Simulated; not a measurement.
In PBE in a plane-wave PAW code, SnSe₂ in the CdI2 type structure (P-3m1) relaxes to a = 3.872 Å, c = 7.009 Å. Sn has 6 nearest neighbours from 2.75 Å (octahedral); Se has 3 nearest neighbours from 2.75 Å (trigonal pyramidal). Its formation energy from the elements is -33 kJ/mol-atom, with no fitted shifts.

The Kohn–Sham gap is 0.69 eV (indirect).

Measured, for comparison: gap (eV) 0.98 [indirect; temperature not stated; as given in Joseph M. Gonzalez, Ivan I. Oleynik, Physical review. B. (2016), arXiv:1609.04381] against 0.69 (no spin–orbit coupling); c (Å) 6.140 [temperature not stated; as given in Joseph M. Gonzalez, Ivan I. Oleynik, Physical review. B. (2016), arXiv:1609.04381] against 7.009; ΔH_f (eV/atom) -0.43 [room temperature; 298 K; as given in Yubo Zhang, Daniil A. Kitchaev, Julia Yang et al., npj Computational Materials (2018), doi:10.1038/s41524-018-0065-z] against -0.34. The calculation is for a static lattice.

Symmetry was held in the PBE relaxation. The volume lies over 15 % above that of the usual cell of this phase: another minimum, or an error of the functional. A crystal of weakly bound layers computed without a dispersion correction: the cell and the soft elastic constants depend strongly on that. The references are the lowest solids computed at this level, not always the standard phases. Spin–orbit coupling is left out wherever it is not named.

Potentials: the earlier of the program's two PAW sets.
